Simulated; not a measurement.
System: bcc Na. Method: LDA (plane waves, PAW).

Run with plane-wave cutoff 520 eV, 18×18×18 k mesh, Fermi–Dirac smearing 0.05 eV, scalar-relativistic PAW data made under PBE.

Pressure at four volumes; x = ln(V/33.287 Å³). One pressure is withheld.

| V (Å³/atom) | x | P (GPa) |
|---|---|---|
| 31.290 | -0.0619 | 0.634 |
| 33.287 | 0.0000 | -0.001 |
| 34.619 | 0.0392 | -0.334 |
| 35.284 | 0.0583 | ? |

Q: Pass a parabola P(x) through the three rows shown, estimate the bulk modulus and its pressure derivative near zero pressure, and predict the withheld pressure.

A: Slopes between the rows: (-0.001 − (0.634))/(0.0000 − (-0.0619)) = -10.26 and (-0.334 − (-0.001))/(0.0392 − (0.0000)) = -8.49 GPa. Their difference over the span 0.1011 is c = 1.77/0.1011 = 17.5 GPa, so P(x) = 0.634 + (-10.26)(x − (-0.0619)) + 17.5 (x − (-0.0619))(x − (0.0000)). At the middle row B = −dP/dx = −[-10.26 + 17.5 × 0.0619] = 9.2 GPa, and B′ = dB/dP = 2c/B = 3.8. At x = 0.0583 the parabola gives -0.477 GPa; the run gives -0.478 GPa. The Birch–Murnaghan fit to the energies at all volumes has B0 = 9.1 GPa and B′ = 3.7.

Measured, for comparison: bulk modulus 7.9 GPa (0 K value with the zero-point phonon effect removed, sources range from 7.6 to 7.9; as tabulated in Mejia-Rodriguez and Trickey (2018), arXiv:1807.09216). Computed less measured: bulk modulus +15 % (+15 % to +20 % over the range).

The program is an electronic-structure code.
